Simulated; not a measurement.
## Polymorphs of HfRu

The calculation used DFT PBE, scalar-relativistic, plane waves, PAW.

These are static lattice energies at zero pressure. Larger cells and other orderings weren't all tried, so the list isn't exhaustive. For metals, differences of a few meV/atom aren't resolved. Spin–orbit coupling is left out. No run is spin-polarised.

| # | started from | space group | atoms | V (Å³/atom) | ΔE (meV/atom) | gap on mesh (eV) |
| --- | --- | --- | --- | --- | --- | --- |
| 1 | database cell | Pm-3m (No. 221) | 2 | 17.1 | 0 | 0.00 |
| 2 | sites of a reported SnS cell, changed | Cmcm (No. 63) | 4 | 17.7 | 339 | 0.00 |
| 3 | nickel arsenide type, changed | P6_3/mmc (No. 194) | 4 | 17.9 | 512 | 0.00 |
| 4 | CoSn type | P6/mmm (No. 191) | 6 | 21.1 | 1320 | 0.00 |

The lowest structure: Space group Pm-3m (No. 221), cubic, a = 3.248 Å. Around Hf lie 8 Ru at 2.81 Å and 6 Hf at 3.25 Å; Ru has 8 Hf at 2.81 Å and 6 Ru at 3.25 Å. Its energy against the elements is -0.77 eV/atom. The zero of energy is the lowest elemental structures computed at the same level; no fitted shifts are applied.

```cif
data_structure
_symmetry_space_group_name_H-M 'Pm-3m'
_symmetry_Int_Tables_number 221
_cell_length_a 3.2478
_cell_length_b 3.2478
_cell_length_c 3.2478
_cell_angle_alpha 90.000
_cell_angle_beta 90.000
_cell_angle_gamma 90.000
_cell_volume 34.26
loop_
_atom_site_label
_atom_site_type_symbol
_atom_site_symmetry_multiplicity
_atom_site_Wyckoff_symbol
_atom_site_fract_x
_atom_site_fract_y
_atom_site_fract_z
_atom_site_occupancy
Hf1 Hf 1 a 0.00000 0.00000 0.00000 1
Ru1 Ru 1 b 0.50000 0.50000 0.50000 1
```

The second: Space group Cmcm (No. 63), orthorhombic, a = 3.214 Å, b = 9.860 Å, c = 4.478 Å. Around Hf lie 1 Ru at 2.63 Å and 6 Ru at 2.80–2.81 Å (next Hf at 3.21 Å); Ru has 1 Hf at 2.63 Å, 6 Hf at 2.80–2.81 Å, 2 Ru at 2.88 Å and 2 Ru at 3.21 Å.

Run times: 11 of the runs behind this (inputs of 2 to 6 atoms) took 5.1 s to 9.2 min of wall time each (median 33 s), on 1 to 8 threads of various Arm Neoverse and Intel Xeon processors (where recorded). Launch command of the longest: `dft run input.yaml --threads 1 --pin off --max-ram 2560MiB --backend cpu --events-out ev --progress --plain --runs-dir out`. Some hosts were shared with other jobs. The program was a development build.
